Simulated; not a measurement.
Results of r²SCAN (PAW) for rock-salt NbC.

Settings: plane-wave cutoff 600 eV, 16×16×16 k mesh, Fermi–Dirac smearing 0.1 eV, finite displacements, no spin polarisation, scalar-relativistic PAW data made under PBE.

Computed at the level's own relaxed cell.

```
NbC
1.0
    0.00000     2.24083     2.24083
    2.24083     0.00000     2.24083
    2.24083     2.24083     0.00000
Nb C
1 1
Direct
  0.00000   0.00000   0.00000
  0.50000   0.50000   0.50000
```

Harmonic phonon frequencies (cm⁻¹; i marks an imaginary mode):

```csv
q point,frequencies
Γ,0 0 0 512 512 512
X,205 205 235 541 541 581
L,93 93 152 584 584 652
```

Measured, for comparison: zone-centre TO phonon frequency 557 cm⁻¹ (temperature not stated, no zero-point or thermal correction, Gamma LTO (metal, TO = LO); as tabulated in Savrasov (1996), arXiv:cond-mat/9604125). Computed less measured: zone-centre TO phonon frequency -8 %.

No imaginary mode appears at these points.
